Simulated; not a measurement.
**Where PBE holds and where it fails for 2H MoSe₂**

Programs: an electronic-structure code.

```tsv
property	PBE	LDA	PBEsol	PBE-D3(BJ)	reference	PBE less reference
lattice parameter a (Å)	3.321	3.248	3.269	3.277	3.289*	+0.97 %
c axis length (Å)	15.036	12.742	13.121	12.731	12.927*	+16.3 %
bulk modulus (GPa)	2.08	41.8	24.3	47.0	–	–
cohesive energy (eV/atom)	4.54	5.78	5.10	4.99	–	–
band gap (eV), at the measured cell, all with SOC	0.81 (indirect)	0.76	0.78	–	1.09*	-0.28 eV
electronic dielectric constant ε∞	11.0	14.1	–	14.3	–	–
dielectric constant ε0 (ions relaxed)	11.3	14.6	–	14.8	–	–
elastic constant C11 (GPa)	144	196	182	185	–	–
elastic constant C33 (GPa)	1.70	52.7	27.9	64.9	–	–
elastic constant C44 (GPa)	0.75	20.7	13.4	22.3	–	–
Voigt–Reuss–Hill bulk modulus (GPa)	20.8	53.7	39.9	55.3	–	–
polycrystal shear modulus (GPa)	14.9	40.2	31.8	41.3	–	–
formation enthalpy (eV/atom)	-0.684	-0.728	-0.719	-0.679	–	–
interlayer binding energy (meV/Å²)	0.6	13.9	4.9	35.4	–	–
direct gap at Γ (eV), at the measured cell, all with SOC	2.34	2.32	2.34	–	–	–
```

PBE is well off the measurement for the lattice constant a (+0.97 %); lattice parameter c (+16.3 %).  In between, or not called against an uncorrected reference: band gap (-0.28 eV). Where no measured value is used, PBE differs from PBE-D3(BJ) by -96 % in the bulk modulus; from PBE-D3(BJ) by -0.45 eV/atom in the cohesive energy; from PBE-D3(BJ) by -23 % in the high-frequency dielectric constant; from PBE-D3(BJ) by -24 % in the static dielectric constant; from PBE-D3(BJ) by -22 % in the elastic constant C11; from PBE-D3(BJ) by -97 % in the elastic constant C33; from PBE-D3(BJ) by -97 % in the elastic constant C44; from PBE-D3(BJ) by -62 % in the Voigt–Reuss–Hill bulk modulus; from PBE-D3(BJ) by -64 % in the Voigt–Reuss–Hill shear modulus; from PBE-D3(BJ) by -0.005 eV/atom in the formation enthalpy; from PBE-D3(BJ) by -98 % in the interlayer binding energy; from PBEsol by 0.00 eV in the direct gap at Γ.

A star marks values at room or unstated temperature without corrections; heat and zero-point motion as a rule enlarge cells and lower moduli and gaps.

Called well off beyond 0.38 eV for the band gap (bounds picked here from the quality of each reference); against an uncorrected reference the lattice constant a is called beyond 0.5 % where a correction would as a rule widen the miss, else beyond 3 %; against an uncorrected reference the lattice parameter c is called beyond 1 % where a correction would as a rule widen the miss, else beyond 3 %.

Free atoms are spin-polarised, in the lowest state found; at levels without +SOC their spin–orbit coupling is left out.

Differences are worked out from the printed values.

The references are measured values: lattice constant a room temperature, lattice parameter c room temperature, band gap room temperature.

Unless a row names a cell, each level is at its own relaxed cell.

Density-functional gaps are differences of (generalised) Kohn–Sham levels.

Caveats: LDA has no dispersion term either, though it tends to give short spacings of layers, chains or molecules (LDA); an element that serves as reference has a cell well above its measured volume (PBE); for a layered or molecular solid the relaxed cell lies over 5 % above the published volume, where the minimum can be shallow (PBE); the cell comes from a level without a dispersion term, which matters for the spacing of layers, chains or molecules (PBE, PBEsol); the dispersion coefficients are held fixed in the derivatives (PBE-D3(BJ)). The program's density-functional and Hartree–Fock values are scalar-relativistic unless marked +SOC, with PAW data made under PBE.

References as tabulated in arXiv:1605.07067; Bastos et al. (2019), arXiv:1903.08112.
